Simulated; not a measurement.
**BH− (doublet): correlated methods under varied settings at distance B1–H2 = 3.444 Å**

What do other methods and options give for BH− (doublet) at this geometry, and how long do they take?

The runs use an electronic-structure code, Gaussian basis; the settings change from run to run.

17 further runs of the same task are left out: 14 that didn't finish, 3 set aside as unsound or not needed.

## (1) The geometry

The geometry derives from a PBE0/def2-TZVPD stationary point (not a proven minimum). One bond is set to the value named and the two fragments are kept rigid.

2 atoms, charge -1, spin multiplicity 2.

Atoms are counted from 1 here; the program's logs count them from 0.

No contacts short enough for the rule that draws bonds.

## (2) NEVPT4(SD)(1,5)/6-31++G**

File in.yaml:

```yaml
crystal:
  periodic: [false, false, false]
  atoms:
    - {symbol: B, position_ang: [0.000000, 0.000000, 0.000000]}
    - {symbol: H, position_ang: [0.000000, 0.000000, 3.444000]}
basis:
  gaussian: {orbitals: "6-31++G**"}
total_charge: -1
magnetization: {spin_polarized: false, initial_magnetization: 1}
correlation: {method: fic_nevpt4_sd, electrons: valence, active_space: {window: {electrons: 1, orbitals: 5}}}
accuracy: high
scf: {lower_state_search: light}
```

The run is started by

```sh
> dft run in.yaml --threads 1 --pin off --events-out ev --progress --plain --max-ram 2393MiB
```

The program printed:

```text
Functional definition: HF
  name "HF"
  cite "Fock, Z. Phys. 61, 126 (1930) doi:10.1007/BF01340294"
  parent pbe
  exchange = exact_x
  correlation = 0
397 factors; integrals over basis functions are off by at most 3.0e-9 eV
mean field evaluation 1: about -677.2573 eV, gradient 1.2e1 eV
mean field evaluation 2: about -677.2598 eV, gradient 1.2e1 eV
mean field evaluation 4: about -680.6380 eV, gradient 3.0e0 eV
mean field evaluation 8: about -680.8095 eV, gradient 9.1e-2 eV
mean field evaluation 16: about -680.8095 eV, gradient 2.5e-8 eV
mean field evaluation 32: about -675.6115 eV, gradient 9.2e0 eV
mean field evaluation 64: about -680.8095 eV, gradient 2.5e-5 eV
mean field evaluation 96: about -673.7529 eV, gradient 6.8e0 eV
mean field evaluation 128: about -680.4315 eV, gradient 1.1e-1 eV
mean field -680.80952584 eV, -25.0192886053 hartree, gradient 2.5e-8 eV, S^2 0.750000; 12 other end points of the search recorded, 0 dependent functions left out
reference -680.80952584 eV, -25.0192886053 hartree; 4, 3 occupied and 21, 22 virtual orbitals, 397 factors
state -680.80952584 eV, -25.0192886053 hartree
state -680.80952584 eV, -25.0192886053 hartree; corrected -683.06338544 eV, -25.1021164180 hartree
WARN: 4 active orbitals are nearly empty or full. The corrections depend on them more than the energy does, and are more stable in an active space without them
Total energy: -683.06338544 eV, -25.1021164180 hartree
```

Run time: 0.93 s. Hardware: 1 thread of Arm Neoverse V2, shared host.

From the report: 2 determinants; active occupations 1.00, 0.00, 0.00, 0.00, 0.00. The report marks this result as in doubt.

## (3) NEVPT2(5,6)/def2-SVPD

File in.yaml:

```yaml
crystal:
  periodic: [false, false, false]
  atoms:
    - {symbol: B, position_ang: [0.000000, 0.000000, 0.000000]}
    - {symbol: H, position_ang: [0.000000, 0.000000, 3.444000]}
basis:
  gaussian: {orbitals: def2-SVPD, fitting: {mean_field: def2-universal-jkfit}}
total_charge: -1
magnetization: {spin_polarized: false, initial_magnetization: 1}
hamiltonian: {pseudopotentials: {relativity: scalar}}
correlation: {method: sc_nevpt2, electrons: outside_noble_gas, active_space: {window: {electrons: 5, orbitals: 6}, states: [{multiplicity: 2, weights: [0.5, 1, 0.5]}], root: 0}}
output: {forces: true}
```

The command is unchanged.

The program printed (excerpt; [...] marks lines left out):

```text
Functional definition: HF
  name "HF"
  cite "Fock, Z. Phys. 61, 126 (1930) doi:10.1007/BF01340294"
  parent pbe
[...]
93 factors; integrals over basis functions are off by at most 6.6e-1 eV
[...]
mean field -679.70632678 eV, -24.9787467876 hartree, gradient 1.2e-6 eV, S^2 0.750000; 12 other end points of the search recorded, 0 dependent functions left out
reference -679.70632678 eV, -24.9787467876 hartree; 4, 3 occupied and 24, 25 virtual orbitals, 93 factors
state -681.03364520 eV, -25.0275248400 hartree
state -681.03364520 eV, -25.0275248400 hartree
state -680.46043165 eV, -25.0064596307 hartree
state -681.03364520 eV, -25.0275248400 hartree; corrected -682.09323311 eV, -25.0664639772 hartree
state -681.03364520 eV, -25.0275248400 hartree; corrected -682.09323311 eV, -25.0664639772 hartree
state -680.46043165 eV, -25.0064596307 hartree; corrected -681.46672900 eV, -25.0434403761 hartree
an earlier search ended where averaged states of different weights were degenerate, so these states were given the mean of their weights and the orbitals were optimised with it
[...]
Total energy: -682.09323311 eV, -25.0664639772 hartree
Relativity: scalar
Atom 0 at     0.000000     0.000000     0.000000 Å, force    -0.000000     0.000000     0.662301 eV/Å
Atom 1 at     0.000000     0.000000     3.444000 Å, force     0.000000    -0.000000    -0.662301 eV/Å
Dipole moment:    -0.000000    -0.000000    -1.324068 e Å
```

It took 0.78 s on 1 thread of Arm Neoverse V2, shared host.

From the report: 74 determinants; active occupations (of the averaged states) 1.93, 1.89, 0.41, 0.41, 0.31, 0.04.

## (4) NEVPT2(1,8)/aug-cc-pVDZ

File in.yaml:

```yaml
crystal:
  periodic: [false, false, false]
  atoms:
    - {symbol: B, position_ang: [0.000000, 0.000000, 0.000000]}
    - {symbol: H, position_ang: [0.000000, 0.000000, 3.444000]}
basis:
  gaussian: {orbitals: aug-cc-pVDZ}
total_charge: -1
magnetization: {spin_polarized: false, initial_magnetization: 1}
correlation: {method: sc_nevpt2, electrons: outside_noble_gas, active_space: {window: {electrons: 1, orbitals: 8}}}
scf: {lower_state_search: off}
```

Launched as before.

The program printed (excerpt; [...] marks lines left out):

```text
Functional definition: HF
  name "HF"
  cite "Fock, Z. Phys. 61, 126 (1930) doi:10.1007/BF01340294"
  parent pbe
[...]
313 factors; integrals over basis functions are off by at most 9.0e-4 eV
[...]
mean field -680.90714905 eV, -25.0228761920 hartree, gradient 1.7e-6 eV, S^2 0.750000; 0 other end points of the search recorded, 0 dependent functions left out
reference -680.90714905 eV, -25.0228761920 hartree; 4, 3 occupied and 28, 29 virtual orbitals, 313 factors
state -680.90714905 eV, -25.0228761920 hartree
state -680.90714905 eV, -25.0228761920 hartree; corrected -682.74956214 eV, -25.0905836242 hartree
WARN: 7 active orbitals are nearly empty or full. The corrections depend on them more than the energy does, and are more stable in an active space without them
Total energy: -682.74956214 eV, -25.0905836242 hartree
Checks for a lower state left out: stability, starts, cluster_reference, orbital_swaps, neighbouring_geometries, increment
```

Wall time 0.24 s (1 thread of Arm Neoverse V2, shared host).

From the report: 2 determinants; active occupations 1.00, 0.00, 0.00, 0.00, 0.00, 0.00, 0.00, 0.00. The report marks this result as in doubt.

## (5) BCCD(T) on UHF/aug-cc-pVDZ

File in.yaml:

```yaml
crystal:
  periodic: [false, false, false]
  atoms:
    - {symbol: B, position_ang: [0.000000, 0.000000, 0.000000]}
    - {symbol: H, position_ang: [0.000000, 0.000000, 3.444000]}
basis:
  gaussian: {orbitals: aug-cc-pVDZ}
total_charge: -1
magnetization: {spin_polarized: true, initial_magnetization: 1}
correlation: {method: bccd_t, electrons: valence}
output: {forces: true}
```

The command is unchanged.

The program printed (excerpt; [...] marks lines left out):

```text
Functional definition: HF
  name "HF"
  cite "Fock, Z. Phys. 61, 126 (1930) doi:10.1007/BF01340294"
  parent pbe
[...]
313 factors; integrals over basis functions are off by at most 9.0e-4 eV
[...]
mean field -681.05043053 eV, -25.0281416894 hartree, gradient 1.9e-6 eV, S^2 1.123784; 32 other end points of the search recorded, 0 dependent functions left out
determinant -681.05043053 eV, -25.0281416894 hartree, with singles and doubles -683.71151572 eV, -25.1259347663 hartree
determinant -681.01890761 eV, -25.0269832434 hartree, with singles and doubles -683.70811341 eV, -25.1258097338 hartree
determinant -680.80228839 eV, -25.0190226341 hartree, with singles and doubles -682.86792578 eV, -25.0949334080 hartree
determinant -680.66066538 eV, -25.0138180845 hartree, with singles and doubles -683.33875298 eV, -25.1122359884 hartree
[...]
determinant -680.66066538 eV, -25.0138180845 hartree, with singles and doubles -683.33698448 eV, -25.1121709971 hartree
1 core orbitals not correlated: weight in the atoms' cores, before any rotation towards them, 1.000 or more for the frozen orbitals, at most 0.000 for the correlated occupied ones
reference -681.01890761 eV, -25.0269832434 hartree; 3, 2 occupied and 28, 29 virtual orbitals, 313 factors
second order -1.63574467 eV of doubles, -0.00000000 eV of singles
cycle   1  -2.73859225 eV  change   -3.9e-2 eV  update   3.1e-2
[...]
cycle  25  -2.70452949 eV  change    4.8e-8 eV  update   1.2e-7
perturbative correction -0.07734994 eV, -0.0028425579 hartree
[...]
Total energy: -683.80078704 eV, -25.1292154268 hartree
Atom 0 at     0.000000     0.000000     0.000000 Å, force     0.000000     0.000000     0.359526 eV/Å
Atom 1 at     0.000000     0.000000     3.444000 Å, force    -0.000000     0.000000    -0.359526 eV/Å
Dipole moment:    -0.000000     0.000000    -2.024954 e Å
```

Wall time 3.9 s (1 thread of Arm Neoverse V2, shared host).

From the report: ⟨S²⟩ of the determinant 0.962 (pure doublet: 0.75); correlation -2.7819 eV; largest double amplitude 0.13.

## (6) CCSDT on ROHF/def2-TZVP

File in.yaml:

```yaml
crystal:
  periodic: [false, false, false]
  atoms:
    - {symbol: B, position_ang: [0.000000, 0.000000, 0.000000]}
    - {symbol: H, position_ang: [0.000000, 0.000000, 3.444000]}
basis:
  gaussian: {orbitals: def2-TZVP}
total_charge: -1
magnetization: {spin_polarized: false, initial_magnetization: 1}
correlation: {method: ccsdt, electrons: valence}
```

Launched as before.

The program printed (excerpt; [...] marks lines left out):

```text
Functional definition: HF
  name "HF"
  cite "Fock, Z. Phys. 61, 126 (1930) doi:10.1007/BF01340294"
  parent pbe
[...]
388 factors; integrals over basis functions are off by at most 2.6e-7 eV
[...]
mean field -680.62464137 eV, -25.0124942264 hartree, gradient 2.6e-6 eV, S^2 0.750000; 11 other end points of the search recorded, 0 dependent functions left out
[...]
determinant -680.62464137 eV, -25.0124942264 hartree, with singles and doubles -683.40238991 eV, -25.1145746024 hartree
determinant -680.12557961 eV, -24.9941540448 hartree, with singles and doubles -682.78627766 eV, -25.0919328949 hartree
determinant -679.25468028 eV, -24.9621490848 hartree, with singles and doubles -682.03129090 eV, -25.0641876432 hartree
determinant -679.27316315 eV, -24.9628283180 hartree, with singles and doubles -683.40195289 eV, -25.1145585421 hartree
determinant -679.27316315 eV, -24.9628283180 hartree, with singles and doubles -683.31783821 eV, -25.1114673848 hartree
determinant -680.62464137 eV, -25.0124942264 hartree, with singles and doubles -683.35325106 eV, -25.1127687832 hartree
unrestricted determinant -680.85329689 eV, -25.0208971618 hartree, S^2 1.5761
1 core orbitals not correlated: weight in the atoms' cores, before any rotation towards them, 1.000 or more for the frozen orbitals, at most 0.000 for the correlated occupied ones
reference -680.62464137 eV, -25.0124942264 hartree; 3, 2 occupied and 33, 34 virtual orbitals, 388 factors
second order -1.80774031 eV of doubles, -0.06544099 eV of singles
cycle   1  -2.30277105 eV  change   -4.3e-1 eV  update   9.6e-2
[...]
cycle  32  -2.91026440 eV  change   -1.3e-7 eV  update   1.0e-7
Total energy: -683.53490577 eV, -25.1194444703 hartree
```

It took 4.5 s on 1 thread of Arm Neoverse V2, shared host.

From the report: correlation -2.9103 eV; T1 0.123; largest double amplitude 0.21.

## (7) The runs in one table

Where basis and cores are those of an earlier FCI/aug-cc-pVDZ run (-683.8537 eV), and the state is the same kind, the miss against it is given. † marks a result that the program doubts.

```csv
level,correlated,functions,energy (eV),from FCI (meV),time
"NEVPT4(SD)(1,5)/6-31++G** †",valence,25,-683.0634,,0.93 s
"NEVPT2(5,6)/def2-SVPD (lowest root of an average, relativity set)",outside noble gas,28,-682.0932,,0.78 s
"NEVPT2(1,8)/aug-cc-pVDZ †",outside noble gas,32,-682.7496,1104.1,0.24 s
BCCD(T) on UHF/aug-cc-pVDZ,valence,32,-683.8008,52.9,3.9 s
CCSDT on ROHF/def2-TZVP,valence,37,-683.5349,,4.5 s
```

## (8) Results

```
quantity                              value
    runs                                  5
quickest  NEVPT2(1,8)/aug-cc-pVDZ †, 0.24 s
 slowest     CCSDT on ROHF/def2-TZVP, 4.5 s
```

**Reading.** Total energies in different bases, with other cores or another treatment of relativity can't be set against each other. CCSDT on ROHF/def2-TZVP took 19 times as long as NEVPT2(1,8)/aug-cc-pVDZ †; the jobs differ in more than the method. Among the correlated runs with a miss given, it spans +53 to +1104 meV.
